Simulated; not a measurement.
# Aluminium trichloride (monomer) (AlCl₃): one molecule under many settings

How do the results and run time of aluminium trichloride (monomer) (AlCl₃) respond when the settings are drawn wide?

The runs use an electronic-structure code, Gaussian basis; the settings change from run to run.

**1. The relaxed structure**

The structure was relaxed beforehand with PBE0-D4 in a triple-zeta def2 set.

SMILES `[Cl][Al]([Cl])[Cl]`, 4 atoms, charge 0, spin multiplicity 1.

Atoms are counted from 1 here; the program's logs count them from 0.

Bond lengths: Cl1–Al2 2.069 Å, Al2–Cl3 2.069 Å, Al2–Cl4 2.069 Å. Angles: Cl1–Al2–Cl3 120.0°, Cl1–Al2–Cl4 120.0°, Cl3–Al2–Cl4 120.0°.

**2. revPBE/STO-3G**

This run has atoms shaken by 0.03 Å, D3(BJ) with three-body dispersion.

in.yaml

```yaml
crystal:
  periodic: [false, false, false]
  atoms:
    - {symbol: Cl, position_ang: [-1.125253, -0.134148, 1.711552]}
    - {symbol: Al, position_ang: [-0.011410, -0.023392, -0.000339]}
    - {symbol: Cl, position_ang: [1.756923, -1.124487, -0.177415]}
    - {symbol: Cl, position_ang: [-0.592315, 1.176437, -1.585135]}
basis:
  gaussian: {orbitals: STO-3G}
hamiltonian: {xc: {name: revPBE}, dispersion: d3bjatm}
output: {forces: true}
```

Run with:

```console
$ dft run in.yaml --threads 4 --pin off --events-out ev --progress --plain --max-ram 10444MiB
```

What it wrote:

```text
Functional definition: revPBE
  name "revPBE"
  cite "Zhang & Yang, Phys. Rev. Lett. 80, 890 (1998) doi:10.1103/PhysRevLett.80.890"
  cite "Perdew, Burke & Ernzerhof, Phys. Rev. Lett. 77, 3865 (1996) doi:10.1103/PhysRevLett.77.3865"
  parameter kappa = 1.245
  parameter beta = 0.06672455060314922
  exchange = pbe_x(kappa = kappa, mu = beta*pi^2/3)
  correlation = pbe_c(beta = beta)
380 factors; integrals over basis functions are off by at most 8.6e-6 eV
mean field evaluation 1: about -43669.3788 eV, gradient 3.4e1 eV
mean field evaluation 2: about -43664.5543 eV, gradient 5.1e1 eV
mean field evaluation 4: about -43674.2589 eV, gradient 4.4e-1 eV
mean field evaluation 8: about -43674.2579 eV, gradient 8.3e-4 eV
mean field -43674.25792956 eV, -1604.9993754359 hartree, gradient 2.2e-5 eV, S^2 0.000000; 0 other end points of the search recorded, 0 dependent functions left out
the calculation of the forces begins
reference -43674.25795123 eV, -1604.9993762323 hartree; 32, 32 occupied and 4, 4 virtual orbitals, 380 factors
Total energy: -43674.53229888 eV, -1605.0094583225 hartree
Atom 0 at    -1.125253    -0.134148     1.711552 Å, force    -0.368943    -0.026596     0.539117 eV/Å
Atom 1 at    -0.011410    -0.023392    -0.000339 Å, force     0.705429    -0.187401    -0.548908 eV/Å
Atom 2 at     1.756923    -1.124487    -0.177415 Å, force    -0.273949     0.154161     0.052020 eV/Å
Atom 3 at    -0.592315     1.176437    -1.585135 Å, force    -0.062537     0.059837    -0.042229 eV/Å
Dipole moment:    -0.042397     0.008569     0.029705 e Å
```

Wall time 0.15 s (4 threads of AMD EPYC 9R45, shared host).

Largest force 0.913 eV/Å, dipole 0.25 D.

**3. PBE/cc-pVDZ**

This run has multiplicity 3, D3(BJ) with three-body dispersion.

in.yaml

```yaml
crystal:
  periodic: [false, false, false]
  atoms:
    - {symbol: Cl, position_ang: [-1.126301, -0.123934, 1.717605]}
    - {symbol: Al, position_ang: [0.013874, -0.015083, -0.005118]}
    - {symbol: Cl, position_ang: [1.736329, -1.147605, -0.178747]}
    - {symbol: Cl, position_ang: [-0.568403, 1.226322, -1.554140]}
basis:
  gaussian: {orbitals: cc-pVDZ}
magnetization: {spin_polarized: true, initial_magnetization: 2}
hamiltonian: {xc: {name: PBE}, dispersion: d3bjatm}
```

The command is unchanged.

What it wrote:

```text
Functional definition: PBE
  name "PBE"
  cite "Perdew, Burke & Ernzerhof, Phys. Rev. Lett. 77, 3865 (1996) doi:10.1103/PhysRevLett.77.3865"
  parent pbe
  parameter kappa = 0.804
  parameter beta = 0.06672455060314922
  exchange = pbe_x(kappa = kappa, mu = beta*pi^2/3)
  correlation = pbe_c(beta = beta)
764 factors; integrals over basis functions are off by at most 4.0e-4 eV
mean field evaluation 1: about -44145.1116 eV, gradient 1.1e1 eV
mean field evaluation 2: about -44145.2423 eV, gradient 9.9e0 eV
mean field evaluation 4: about -44145.6555 eV, gradient 3.2e0 eV
mean field evaluation 8: about -44145.7580 eV, gradient 9.3e-2 eV
mean field evaluation 16: about -44145.7581 eV, gradient 3.2e-5 eV
mean field evaluation 32: about -44144.7775 eV, gradient 3.1e0 eV
mean field evaluation 64: about -44144.9010 eV, gradient 5.5e-2 eV
mean field evaluation 96: about -44145.4106 eV, gradient 2.3e0 eV
mean field -44145.75806674 eV, -1622.3266858832 hartree, gradient 1.3e-5 eV, S^2 2.003277; 11 other end points of the search recorded, 0 dependent functions left out
reference -44145.75810165 eV, -1622.3266871661 hartree; 33, 31 occupied and 39, 41 virtual orbitals, 764 factors
Total energy: -44145.88137693 eV, -1622.3312174489 hartree
```

It took 1.9 s on 4 threads of AMD EPYC 9R45, shared host.

⟨S²⟩ 2.003.

**4. wB97X/def2-TZVP**

This run has unrestricted orbitals, coordinates scaled by 0.96, the search for lower states set to full.

in.yaml

```yaml
crystal:
  periodic: [false, false, false]
  atoms:
    - {symbol: Cl, position_ang: [-1.081249, -0.118977, 1.648901]}
    - {symbol: Al, position_ang: [0.013319, -0.014479, -0.004913]}
    - {symbol: Cl, position_ang: [1.666876, -1.101701, -0.171597]}
    - {symbol: Cl, position_ang: [-0.545667, 1.177269, -1.491974]}
basis:
  gaussian: {orbitals: def2-TZVP}
magnetization: {spin_polarized: true, initial_magnetization: 0}
hamiltonian: {xc: {name: wB97X}}
scf: {lower_state_search: full}
output: {forces: true}
```

The command is unchanged.

What it wrote:

```text
Functional definition: wB97X
  name "wB97X"
  cite "Chai & Head-Gordon, J. Chem. Phys. 128, 084106 (2008) doi:10.1063/1.2834918"
  cite "Becke, J. Chem. Phys. 107, 8554 (1997) doi:10.1063/1.475007"
  parameter omega = 0.3/bohr
  parameter cx = 0.157706
  parameter cx1 = 0.726479
  parameter cx2 = 1.04760
  parameter cx3 = -5.70635
  parameter cx4 = 13.2794
  parameter css1 = -4.33879
  parameter css2 = 18.2308
  parameter css3 = -31.7430
  parameter css4 = 17.2901
  parameter cos1 = 2.37031
  parameter cos2 = -11.3995
  parameter cos3 = 6.58405
  parameter cos4 = -3.78132
  # The coefficients of nought are those of the uniform gas.
  exchange = spin_sum(e_x_unif_sr(omega)*poly(b97_u_x, 1 - cx, cx1, cx2, cx3, cx4)) + cx*exact_x_sr(omega)
      + exact_x_lr(omega)
  correlation = spin_sum(e_c_pw_same_spin*poly(b97_u_same, 1, css1, css2, css3, css4))
      + integral(e_c_pw_opposite_spin*poly(b97_u_opposite, 1, cos1, cos2, cos3, cos4))
1048 factors; their error is unknown
184 factors; integrals over basis functions are off by at most 4.0e-5 eV
mean field evaluation 1: about -44170.4910 eV, gradient 1.4e1 eV
mean field evaluation 2: about -44171.1803 eV, gradient 1.0e1 eV
mean field evaluation 4: about -44171.5360 eV, gradient 3.7e-1 eV
mean field evaluation 8: about -44171.6140 eV, gradient 5.5e-2 eV
mean field evaluation 16: about -44170.5682 eV, gradient 1.4e1 eV
mean field -44171.61401614 eV, -1623.2768744979 hartree, gradient 2.1e-5 eV, S^2 0.000000; 0 other end points of the search recorded, 0 dependent functions left out
the calculation of the forces begins
reference -44171.61398745 eV, -1623.2768734435 hartree; 32, 32 occupied and 116, 116 virtual orbitals, 1048 factors
Total energy: -44171.61398745 eV, -1623.2768734435 hartree
Atom 0 at    -1.081249    -0.118977     1.648901 Å, force    -1.037201    -0.099029     1.567095 eV/Å
Atom 1 at     0.013319    -0.014479    -0.004913 Å, force     0.000004    -0.000014     0.000069 eV/Å
Atom 2 at     1.666876    -1.101701    -0.171597 Å, force     1.566905    -1.030262    -0.157980 eV/Å
Atom 3 at    -0.545667     1.177269    -1.491974 Å, force    -0.529709     1.129305    -1.409185 eV/Å
Dipole moment:     0.000001    -0.000007    -0.000025 e Å
```

Wall time 2.2 s (4 threads of AMD EPYC 9R45, shared host); peak memory 0.67 GiB.

Largest force 1.882 eV/Å, dipole 0.00 D, ⟨S²⟩ 0.000.

**5. SVWN5/ANO-RCC-VTZP**

This run has atoms shaken by 0.03 Å, a grid of angular degree 11.

in.yaml

```yaml
crystal:
  periodic: [false, false, false]
  atoms:
    - {symbol: Cl, position_ang: [-1.107858, -0.110459, 1.709307]}
    - {symbol: Al, position_ang: [0.004315, -0.012900, 0.023994]}
    - {symbol: Cl, position_ang: [1.769383, -1.193438, -0.164009]}
    - {symbol: Cl, position_ang: [-0.519500, 1.275956, -1.544771]}
basis:
  gaussian: {orbitals: ANO-RCC-VTZP, final_grid: {core_spheres: 5, valence_spheres: 4, degree: 11}}
hamiltonian: {xc: {name: SVWN5}}
```

Launched as before.

What it wrote:

```text
Functional definition: SVWN5
  name "SVWN5"
  cite "Dirac, Proc. Camb. Phil. Soc. 26, 376 (1930) doi:10.1017/S0305004100016108"
  cite "Slater, Phys. Rev. 81, 385 (1951) doi:10.1103/PhysRev.81.385"
  cite "Vosko, Wilk & Nusair, Can. J. Phys. 58, 1200 (1980) doi:10.1139/p80-159"
  exchange = slater_x
  correlation = vwn5_c
1342 factors; their error is unknown
mean field evaluation 1: about -44148.3649 eV, gradient 2.3e1 eV
mean field evaluation 2: about -44147.5326 eV, gradient 3.1e1 eV
mean field evaluation 4: about -44149.7402 eV, gradient 1.7e0 eV
mean field evaluation 8: about -44149.7319 eV, gradient 2.9e-2 eV
mean field evaluation 16: about -44149.7319 eV, gradient 7.5e-5 eV
mean field -44149.73189915 eV, -1622.4727215307 hartree, gradient 7.5e-5 eV, S^2 0.000000; 0 other end points of the search recorded, 0 dependent functions left out
reference -44149.73195981 eV, -1622.4727237600 hartree; 32, 32 occupied and 104, 104 virtual orbitals, 1342 factors
Total energy: -44149.73195981 eV, -1622.4727237600 hartree
Relativity: scalar
```

It took 0.4 s on 4 threads of AMD EPYC 9R45, shared host.

**6. r2SCANh/cc-pVTZ**

Options: coordinates scaled by 1.05.

in.yaml

```yaml
crystal:
  periodic: [false, false, false]
  atoms:
    - {symbol: Cl, position_ang: [-1.182616, -0.130131, 1.803485]}
    - {symbol: Al, position_ang: [0.014568, -0.015837, -0.005374]}
    - {symbol: Cl, position_ang: [1.823146, -1.204985, -0.187685]}
    - {symbol: Cl, position_ang: [-0.596823, 1.287638, -1.631847]}
basis:
  gaussian: {orbitals: cc-pVTZ}
hamiltonian: {xc: {name: r2SCANh}}
```

Launched as before.

What it wrote:

```text
Functional definition: r2SCANh
  name "r2SCANh"
  cite "Bursch, Neugebauer, Ehlert & Grimme, J. Chem. Phys. 156, 134105 (2022) doi:10.1063/5.0086040"
  cite "Furness, Kaplan, Ning, Perdew & Sun, J. Phys. Chem. Lett. 11, 8208 (2020) doi:10.1021/acs.jpclett.0c02405"
  cite "Furness, Kaplan, Ning, Perdew & Sun, J. Phys. Chem. Lett. 11, 9248 (2020) doi:10.1021/acs.jpclett.0c03077"
  parent r2scan
  parameter a = 0.1
  parameter k0 = 0.174
  parameter k1 = 0.065
  parameter a1 = 4.9479
  exchange = (1 - a)*r2scan_x(k0 = k0, k1 = k1, a1 = a1) + a*exact_x
  correlation = r2scan_c
1092 factors; their error is unknown
mean field evaluation 1: about -44168.0284 eV, gradient 2.1e1 eV
mean field evaluation 2: about -44167.6162 eV, gradient 2.5e1 eV
mean field evaluation 4: about -44169.1214 eV, gradient 7.1e-1 eV
mean field evaluation 8: about -44169.1968 eV, gradient 7.4e-3 eV
mean field -44169.19680010 eV, -1623.1880434467 hartree, gradient 4.5e-5 eV, S^2 0.000000; 0 other end points of the search recorded, 0 dependent functions left out
reference -44169.19680954 eV, -1623.1880437935 hartree; 32, 32 occupied and 104, 104 virtual orbitals, 1092 factors
Total energy: -44169.19680954 eV, -1623.1880437935 hartree
```

It took 0.8 s on 4 threads of AMD EPYC 9R45, shared host.

**7. BLYP/def2-TZVPD**

Options: density fitting with def2-universal-jkfit, the search for lower states set to full.

in.yaml

```yaml
crystal:
  periodic: [false, false, false]
  atoms:
    - {symbol: Cl, position_ang: [-1.126301, -0.123934, 1.717605]}
    - {symbol: Al, position_ang: [0.013874, -0.015083, -0.005118]}
    - {symbol: Cl, position_ang: [1.736329, -1.147605, -0.178747]}
    - {symbol: Cl, position_ang: [-0.568403, 1.226322, -1.554140]}
basis:
  gaussian: {orbitals: def2-TZVPD, fitting: {mean_field: def2-universal-jkfit}}
hamiltonian: {xc: {name: BLYP}}
scf: {lower_state_search: full}
output: {forces: true}
```

Launched as before.

What it wrote:

```text
Functional definition: BLYP
  name "BLYP"
  cite "Becke, Phys. Rev. A 38, 3098 (1988) doi:10.1103/PhysRevA.38.3098"
  cite "Lee, Yang & Parr, Phys. Rev. B 37, 785 (1988) doi:10.1103/PhysRevB.37.785"
  parameter beta = 0.0042
  parameter a = 0.04918
  parameter b = 0.132
  parameter c = 0.2533
  parameter d = 0.349
  exchange = b88_x(beta = beta)
  correlation = lyp_c(a = a, b = b, c = c, d = d)
512 factors; integrals over basis functions are off by at most 3.1e-1 eV
mean field evaluation 1: about -44170.2065 eV, gradient 2.7e1 eV
mean field evaluation 2: about -44170.2060 eV, gradient 2.7e1 eV
mean field evaluation 4: about -44171.9122 eV, gradient 5.1e0 eV
mean field evaluation 8: about -44171.9774 eV, gradient 9.4e-2 eV
mean field -44171.97744694 eV, -1623.2902303332 hartree, gradient 6.7e-5 eV, S^2 0.000000; 0 other end points of the search recorded, 0 dependent functions left out
the calculation of the forces begins
reference -44171.97782174 eV, -1623.2902441070 hartree; 32, 32 occupied and 149, 149 virtual orbitals, 512 factors
Total energy: -44171.97782174 eV, -1623.2902441070 hartree
Atom 0 at    -1.126301    -0.123934     1.717605 Å, force    -0.269546    -0.025740     0.407230 eV/Å
Atom 1 at     0.013874    -0.015083    -0.005118 Å, force     0.000048     0.000026     0.000002 eV/Å
Atom 2 at     1.736329    -1.147605    -0.178747 Å, force     0.407149    -0.267719    -0.041059 eV/Å
Atom 3 at    -0.568403     1.226322    -1.554140 Å, force    -0.137650     0.293434    -0.366172 eV/Å
Dipole moment:     0.000002    -0.000006    -0.000025 e Å
```

It took 0.55 s on 4 threads of AMD EPYC 9R45, shared host.

Largest force 0.489 eV/Å, dipole 0.00 D.

**8. B97M-V/def2-TZVPD**

Edit in.yaml of step 7 so:

```diff
@@ -8,5 +8,4 @@
 basis:
-  gaussian: {orbitals: def2-TZVPD, fitting: {mean_field: def2-universal-jkfit}}
-hamiltonian: {xc: {name: BLYP}}
-scf: {lower_state_search: full}
+  gaussian: {orbitals: def2-TZVPD}
+hamiltonian: {xc: {name: B97M-V}}
 output: {forces: true}
```

Same command.

What it wrote:

```text
Functional definition: B97M-V
  name "B97M-V"
  cite "Mardirossian & Head-Gordon, J. Chem. Phys. 142, 074111 (2015) doi:10.1063/1.4907719"
  cite "Becke, J. Chem. Phys. 107, 8554 (1997) doi:10.1063/1.475007"
  cite "Vydrov & Van Voorhis, J. Chem. Phys. 133, 244103 (2010) doi:10.1063/1.3521275"
  # Of w^i u^j: cxij and so on, Table III.
  parameter cx00 = 1.000
  parameter cx01 = 1.308
  parameter cx02 = 1.901
  parameter cx10 = 0.416
  parameter cx11 = 3.070
  parameter css00 = 1.000
  parameter css02 = -1.855
  parameter css10 = -5.668
  parameter css32 = -20.497
  parameter css42 = -20.364
  parameter cos00 = 1.000
  parameter cos01 = 1.573
  parameter cos03 = -6.298
  parameter cos10 = 2.535
  parameter cos32 = -6.427
  parameter b = 6.0
  parameter c = 0.01
  gx(w, u) = cx00 + cx01*u + cx02*u^2 + (cx10 + cx11*u)*w
  gss(w, u) = css00 + css02*u^2 + css10*w + (css32*w^3 + css42*w^4)*u^2
  gos(w, u) = cos00 + cos01*u + cos03*u^3 + cos10*w + cos32*w^3*u^2
  exchange = spin_sum(e_x_unif_s*gx(b97_w, b97_u_x))
  correlation = spin_sum(e_c_pw_mod_same_spin*gss(b97_w, b97_u_same))
      + integral(e_c_pw_mod_opposite_spin*gos(b97_w_opposite, b97_u_opposite)) + vv10(b, c)
1104 factors; their error is unknown
mean field evaluation 1: about -44159.5612 eV, gradient 2.4e1 eV
mean field evaluation 2: about -44159.5429 eV, gradient 2.5e1 eV
mean field evaluation 4: about -44160.9218 eV, gradient 1.4e0 eV
mean field evaluation 8: about -44160.9223 eV, gradient 3.3e-2 eV
mean field -44160.92226646 eV, -1622.8839599441 hartree, gradient 2.3e-5 eV, S^2 0.000000; 0 other end points of the search recorded, 0 dependent functions left out
the calculation of the forces begins
reference -44160.92236686 eV, -1622.8839636337 hartree; 32, 32 occupied and 149, 149 virtual orbitals, 1104 factors
Total energy: -44160.92236686 eV, -1622.8839636337 hartree
Atom 0 at    -1.126301    -0.123934     1.717605 Å, force     0.051368     0.004897    -0.077648 eV/Å
Atom 1 at     0.013874    -0.015083    -0.005118 Å, force    -0.000047     0.000027     0.000166 eV/Å
Atom 2 at     1.736329    -1.147605    -0.178747 Å, force    -0.077578     0.051017     0.007755 eV/Å
Atom 3 at    -0.568403     1.226322    -1.554140 Å, force     0.026257    -0.055940     0.069727 eV/Å
Dipole moment:    -0.000006    -0.000009    -0.000013 e Å
```

It took 1.8 s on 4 threads of AMD EPYC 9R45, shared host.

Largest force 0.093 eV/Å, dipole 0.00 D.

**9. r2SCANh/def2-mTZVP**

This run has charge +1, multiplicity 2, a point charge of -1.00 e beside it, the search for lower states set to full.

Edit in.yaml of step 8 so:

```diff
@@ -8,4 +8,7 @@
 basis:
-  gaussian: {orbitals: def2-TZVPD}
-hamiltonian: {xc: {name: B97M-V}}
+  gaussian: {orbitals: def2-mTZVP, point_charges: [{charge: -1.00, position_ang: [4.787, 0.945, 0.660]}]}
+total_charge: 1
+magnetization: {spin_polarized: true, initial_magnetization: 1}
+hamiltonian: {xc: {name: r2SCANh}}
+scf: {lower_state_search: full}
 output: {forces: true}
```

Same command.

What it wrote:

```text
Functional definition: r2SCANh
  name "r2SCANh"
  cite "Bursch, Neugebauer, Ehlert & Grimme, J. Chem. Phys. 156, 134105 (2022) doi:10.1063/5.0086040"
  cite "Furness, Kaplan, Ning, Perdew & Sun, J. Phys. Chem. Lett. 11, 8208 (2020) doi:10.1021/acs.jpclett.0c02405"
  cite "Furness, Kaplan, Ning, Perdew & Sun, J. Phys. Chem. Lett. 11, 9248 (2020) doi:10.1021/acs.jpclett.0c03077"
  parent r2scan
  parameter a = 0.1
  parameter k0 = 0.174
  parameter k1 = 0.065
  parameter a1 = 4.9479
  exchange = (1 - a)*r2scan_x(k0 = k0, k1 = k1, a1 = a1) + a*exact_x
  correlation = r2scan_c
747 factors; integrals over basis functions are off by at most 1.2e-3 eV
mean field evaluation 1: about -44155.8947 eV, gradient 2.5e1 eV
mean field evaluation 2: about -44155.9377 eV, gradient 2.4e1 eV
mean field evaluation 4: about -44158.7438 eV, gradient 9.9e0 eV
mean field evaluation 8: about -44159.6411 eV, gradient 3.0e0 eV
mean field evaluation 16: about -44159.7898 eV, gradient 7.5e-1 eV
mean field evaluation 32: about -44159.7979 eV, gradient 7.2e-5 eV
mean field evaluation 64: about -44159.7511 eV, gradient 1.9e0 eV
mean field evaluation 96: about -44147.4099 eV, gradient 2.0e1 eV
mean field evaluation 128: about -44159.7548 eV, gradient 3.3e-1 eV
mean field evaluation 160: about -44159.7668 eV, gradient 2.6e-1 eV
mean field -44159.79786939 eV, -1622.8426391139 hartree, gradient 1.3e-5 eV, S^2 0.754157; 12 other end points of the search recorded, 0 dependent functions left out
the calculation of the forces begins
reference -44159.79788030 eV, -1622.8426395148 hartree; 32, 31 occupied and 56, 57 virtual orbitals, 747 factors
Total energy: -44159.79788030 eV, -1622.8426395148 hartree
Atom 0 at    -1.126301    -0.123934     1.717605 Å, force     0.041296    -0.100955     0.004223 eV/Å
Atom 1 at     0.013874    -0.015083    -0.005118 Å, force    -0.032519     0.533505     0.186887 eV/Å
Atom 2 at     1.736329    -1.147605    -0.178747 Å, force     0.586412    -0.153352     0.010381 eV/Å
Atom 3 at    -0.568403     1.226322    -1.554140 Å, force     0.052973    -0.047902    -0.075594 eV/Å
Dipole moment:     0.516705    -0.169275    -0.026426 e Å
```

It took 4.8 s on 4 threads of AMD EPYC 9R45, shared host; peak memory 0.4 GiB.

Largest force 0.606 eV/Å, ⟨S²⟩ 0.754.

**10. r2SCAN0/def2-mTZVP**

Options: D3(BJ) with three-body dispersion, the search for lower states set to full.

in.yaml

```yaml
crystal:
  periodic: [false, false, false]
  atoms:
    - {symbol: Cl, position_ang: [-1.126301, -0.123934, 1.717605]}
    - {symbol: Al, position_ang: [0.013874, -0.015083, -0.005118]}
    - {symbol: Cl, position_ang: [1.736329, -1.147605, -0.178747]}
    - {symbol: Cl, position_ang: [-0.568403, 1.226322, -1.554140]}
basis:
  gaussian: {orbitals: def2-mTZVP}
hamiltonian: {xc: {name: r2SCAN0}, dispersion: d3bjatm}
scf: {lower_state_search: full}
```

Launched as before.

What it wrote:

```text
Functional definition: r2SCAN0
  name "r2SCAN0"
  cite "Bursch, Neugebauer, Ehlert & Grimme, J. Chem. Phys. 156, 134105 (2022) doi:10.1063/5.0086040"
  cite "Furness, Kaplan, Ning, Perdew & Sun, J. Phys. Chem. Lett. 11, 8208 (2020) doi:10.1021/acs.jpclett.0c02405"
  cite "Furness, Kaplan, Ning, Perdew & Sun, J. Phys. Chem. Lett. 11, 9248 (2020) doi:10.1021/acs.jpclett.0c03077"
  parent r2scan
  parameter a = 0.25
  parameter k0 = 0.174
  parameter k1 = 0.065
  parameter a1 = 4.9479
  exchange = (1 - a)*r2scan_x(k0 = k0, k1 = k1, a1 = a1) + a*exact_x
  correlation = r2scan_c
747 factors; integrals over basis functions are off by at most 1.2e-3 eV
mean field evaluation 1: about -44166.9763 eV, gradient 1.9e1 eV
mean field evaluation 2: about -44167.0498 eV, gradient 1.9e1 eV
mean field evaluation 4: about -44167.9674 eV, gradient 1.7e0 eV
mean field evaluation 8: about -44167.9777 eV, gradient 8.5e-3 eV
mean field -44167.97765670 eV, -1623.1432407531 hartree, gradient 2.7e-5 eV, S^2 0.000000; 0 other end points of the search recorded, 0 dependent functions left out
reference -44167.97766485 eV, -1623.1432410526 hartree; 32, 32 occupied and 56, 56 virtual orbitals, 747 factors
Total energy: -44168.02263814 eV, -1623.1448937907 hartree
```

Wall time 0.55 s (4 threads of AMD EPYC 9R45, shared host).

**11. All runs side by side**

| level | charge | multiplicity | geometry | functions | energy (eV) | time |
| --- | --- | --- | --- | --- | --- | --- |
| revPBE/STO-3G | 0 | 1 | shaken | 36 | -43674.532 | 0.15 s |
| PBE/cc-pVDZ | 0 | 3 | relaxed | 72 | -44145.881 | 1.9 s |
| wB97X/def2-TZVP | 0 | 1 | scaled | 148 | -44171.614 | 2.2 s |
| SVWN5/ANO-RCC-VTZP | 0 | 1 | shaken | 136 | -44149.732 | 0.4 s |
| r2SCANh/cc-pVTZ | 0 | 1 | scaled | 136 | -44169.197 | 0.8 s |
| BLYP/def2-TZVPD | 0 | 1 | relaxed | 181 | -44171.978 | 0.55 s |
| B97M-V/def2-TZVPD | 0 | 1 | relaxed | 181 | -44160.922 | 1.8 s |
| r2SCANh/def2-mTZVP | 1 | 2 | relaxed, point charge | 88 | -44159.798 | 4.8 s |
| r2SCAN0/def2-mTZVP | 0 | 1 | relaxed | 88 | -44168.023 | 0.55 s |

**12. What came out**

```
                                         quantity                      value
                                             runs                          9
                                         quickest      revPBE/STO-3G, 0.15 s
                                          slowest  r2SCANh/def2-mTZVP, 4.8 s
spread of total energies, same state and geometry                    11.1 eV
                  dipole, same state and geometry             0.00 to 0.00 D
```

r2SCANh/def2-mTZVP took 32 times as long as revPBE/STO-3G. The jobs differ in tasks and options as well as level. The totals spread over 11 eV; they can't be compared across methods or bases. At the PBE0-D4/def2-TZVP geometry and in the same state, runs without warnings or point charges leave forces up to 0.49 eV/Å (BLYP/def2-TZVPD), against 1.9 eV/Å where the atoms were moved.
